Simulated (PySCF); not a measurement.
# disilane (Si₂H₆): electronic excitations and core binding energies

What electronic excitations and core binding energies should disilane (Si₂H₆) (`[SiH3][SiH3]`) show?

Programs: PySCF 2.14.0, with density-fitted response routines of our own. Each step states its level of theory. These are calculated values for one molecule in the gas phase, unless marked as measured. Atoms count from 0, in the outputs and in this text.

**The experiment to reproduce.**

Motozaki, Otsuka, Endo, Chong, Polym. J. 2004, 36, 600 reports, for the gas: Si2p binding energy of Si0 106.86 eV.

The runs below are set against these values where they give the same quantity.

**1. The molecule as given**

8 atoms, charge 0, multiplicity 1; geometry from: GFN2-xTB.

Bonds of the start (Å): Si0–Si1 2.31, Si0–H2 1.47, Si0–H3 1.47, Si0–H4 1.47, Si1–H5 1.47, Si1–H6 1.47, Si1–H7 1.47.

**2. TDDFT and polarisability: PBE0/def2-SVPD**

What the job is given:

```
{"job": {"kind": "uv", "xc": "PBE0", "basis": "def2-SVPD", "nstates": 8, "ntriplets": 3}, "charge": 0, "multiplicity": 1}
Si    -1.144856     0.116933    -0.020997
Si     1.148489    -0.113190     0.014205
H     -1.785167    -0.786450    -0.981419
H     -1.569402     1.471945    -0.384039
H     -1.757048    -0.166416     1.280174
H      1.565932    -1.471671     0.374219
H      1.789520     0.785068     0.979643
H      1.761590     0.173192    -1.286350
```

Level: TDDFT PBE0/def2-SVPD, vertical, gas phase, core orbitals frozen in the response.

Standard output:

```text
coarse grid: 6968 points
cycle   1  E = -582.0613047149  dE = -2.600e-01  |g| = 9.920e-02  |ddm| = 2.710e+00
cycle   2  E = -582.0638366939  dE = -2.532e-03  |g| = 4.021e-02  |ddm| = 3.343e-01
cycle   3  E = -582.0644262348  dE = -5.895e-04  |g| = 1.447e-02  |ddm| = 1.121e-01
cycle   4  E = -582.0645136638  dE = -8.743e-05  |g| = 1.016e-03  |ddm| = 2.498e-02
cycle   5  E = -582.0645141534  dE = -4.895e-07  |g| = 2.584e-04  |ddm| = 4.855e-03
final grid: 56088 points
cycle   6  E = -582.1353726219  dE = -3.631e-06  |g| = 3.444e-04  |ddm| = 1.997e-02
cycle   7  E = -582.1353726588  dE = -3.693e-08  |g| = 2.095e-04  |ddm| = 1.446e-03
cycle   8  E = -582.1353726774  dE = -1.860e-08  |g| = 3.774e-05  |ddm| = 4.409e-04
cycle   9  E = -582.1353726780  dE = -5.879e-10  |g| = 4.878e-06  |ddm| = 8.476e-05
converged SCF energy = -582.1353726780

Static polarisability (au): isotropic 60.135, principal 54.164 54.186 72.055

Singlet excitations
state   eV       nm        f      main configurations
  1   7.6607    161.8   0.02084   H->L 0.87
  2   7.6636    161.8   0.02095   H->L+1 0.87
  3   7.9614    155.7   0.00000   H->L+3 0.99
  4   8.0982    153.1   0.30761   H->L+2 0.86
  5   8.2987    149.4   0.00000   H-1->L+1 0.35, H-2->L 0.34, H-1->L 0.14
  6   8.5201    145.5   0.00000   H->L+4 0.99
  7   8.5256    145.4   0.00000   H->L+5 0.99
  8   8.6468    143.4   0.08485   H-2->L+1 0.37, H-1->L 0.37, H-2->L+2 0.09

Triplet excitations (Tamm-Dancoff, eV): 6.5938 6.5959 7.2043
```

It took 3.9 s on 1 thread, shared host.

Frontier orbitals and where they lie:

```tsv
orbital	eV	atoms
HOMO−3	-10.25	Si1 24 %, Si0 24 %, H7 13 %
HOMO−2	-9.55	Si0 23 %, Si1 23 %, H2 17 %
HOMO−1	-9.54	Si0 23 %, Si1 23 %, H4 13 %
HOMO	-8.70	Si1 35 %, Si0 35 %, H5 5 %
LUMO	0.23	Si0 32 %, Si1 32 %, H4 10 %
LUMO+1	0.23	Si1 32 %, Si0 32 %, H5 8 %
LUMO+2	0.39	Si1 27 %, Si0 26 %, H3 8 %
```

With each of the 8 states as a Gaussian band of 0.4 eV half-width at 1/e, the curve within the window shown has maxima at 153 nm (ε 13,000) L/(mol cm). Beyond the last state computed it falls off for lack of states. The curve at chosen wavelengths:

| nm | ε (L/mol/cm) |
| --- | --- |
| 139 | 2096 |
| 140 | 2692 |
| 142 | 4009 |
| 143 | 4723 |
| 145 | 6336 |
| 146 | 7278 |
| 148 | 9429 |
| 149 | 10555 |
| 151 | 12505 |
| 152 | 13146 |
| 154 | 13434 |
| 155 | 13051 |
| 157 | 11422 |
| 158 | 10321 |
| 160 | 7941 |
| 161 | 6792 |
| 163 | 4776 |
| 164 | 3941 |
| 166 | 2615 |
| 167 | 2105 |
| 169 | 1330 |
| 170 | 1044 |
| 172 | 623 |
| 173 | 473 |
| 175 | 263 |
| 176 | 192 |

Ground-state properties from the same run:

```tsv
property	computed
dipole moment (D)	0.01
polarisability (Å³)	8.91
HOMO–LUMO gap (eV)	8.93
−ε(HOMO) (eV)	8.70
```

**3. X-ray photoelectron lines: SCAN, X2C**

Settings changed since step 2:

```diff
@@ -1,2 +1,2 @@
-{"job": {"kind": "uv", "xc": "PBE0", "basis": "def2-SVPD", "nstates": 8, "ntriplets": 3}, "charge": 0, "multiplicity": 1}
+{"job": {"kind": "xps"}, "charge": 0, "multiplicity": 1}
 Si    -1.144856     0.116933    -0.020997
```

Method: delta-SCF UKS SCAN, pcX-2 on the ionised atom, pcseg-1 elsewhere, spin-free X2C.

Standard output:

```text
ground state, core basis on atom 0 (Si), 108 functions
  cycle   1  E = -583.74834002  |g| = 1.34e-01
  cycle   2  E = -583.75254752  |g| = 5.43e-02
  cycle   3  E = -583.75341514  |g| = 2.35e-02
  cycle   4  E = -583.75360204  |g| = 4.13e-03
  cycle   5  E = -583.75360637  |g| = 9.97e-04
  cycle   6  E = -583.75360776  |g| = 1.47e-04
  E(ground) = -583.77205451 Eh
hole in Si 1s of atom 0
  cycle   1  E = -514.83476863  |g| = 4.35e+00
  cycle   2  E = -515.11414684  |g| = 2.03e+00
  cycle   3  E = -515.68785895  |g| = 5.71e-01
  cycle   4  E = -515.87326830  |g| = 1.85e-01
  cycle   5  E = -515.89678560  |g| = 2.59e-02
  cycle   6  E = -515.89699173  |g| = 1.32e-02
  cycle   7  E = -515.89710225  |g| = 3.52e-03
  cycle   8  E = -515.89711228  |g| = 4.61e-04
  E(ion) = -515.92330998 Eh   <S^2> = 0.7524   hole on atom = 1.000   binding energy = 1846.258 eV
hole in Si 2p of atom 0
  cycle   1  E = -579.49117134  |g| = 1.23e+00
  cycle   2  E = -579.44195368  |g| = 1.01e+00
  cycle   3  E = -579.79635775  |g| = 1.63e-01
  cycle   4  E = -579.81538206  |g| = 5.38e-02
  cycle   5  E = -579.81741114  |g| = 9.11e-03
  cycle   6  E = -579.81745306  |g| = 4.10e-03
  cycle   7  E = -579.81746440  |g| = 4.55e-04
  E(ion) = -579.84722629 Eh   <S^2> = 0.7525   hole on atom = 1.002   binding energy = 106.800 eV
  2p3/2 = 106.599 eV   2p1/2 = 107.222 eV
```

Run time: 4.3 s. Hardware: 1 thread, shared host.

Binding energies by hole, beside the orbital energy of the ground state; the difference holds orbital relaxation and, for a density functional, its self-interaction error:

```tsv
hole	stands for	environment	ΔSCF (eV; 2p as the shell's mean)	−ε (eV)	⟨S²⟩	measured (eV)
Si1s on Si0	Si0, Si1	silicon bonded to Si, 3 H	1846.26	1793.2	0.752	–
Si2p on Si0	Si0, Si1	silicon bonded to Si, 3 H	106.81	96.1	0.752	106.86
```

Measured: gas; Motozaki, Otsuka, Endo, Chong, Polym. J. 2004, 36, 600.

Each hole run stands for the others of its class of like atoms.

With the spin-orbit splitting: Si0 2p3/2 106.60, 2p1/2 107.22 eV. The table gives each 2p level as the mean over the whole 2p shell (two parts 2p3/2, one part 2p1/2), which differs a little from the single hole in the log.

**4. Results**

| quantity | value |
| --- | --- |
| lowest singlet (PBE0/def2-SVPD) | 7.66 eV (162 nm), f = 0.021 |
| brightest single state of those computed | state 4, 8.10 eV, f = 0.308 |
| lowest triplet | 6.59 eV |
| Si1s binding energies, SCAN/pcX-2 | Si0 1846.26 eV |
| Si2p binding energies, SCAN/pcX-2 | Si0 106.81 eV |

**Reading.** The first singlet state (HOMO→LUMO 0.87) lies at 7.66 eV and is weak; of the 8 states computed, the strongest absorption comes from state 4 at 8.10 eV. The lowest triplet lies 1.07 eV below the lowest singlet (triplets in Tamm-Dancoff, singlets in full TDDFT). At SCAN/pcX-2 the measured binding energy compared here is missed by -0.05 eV.
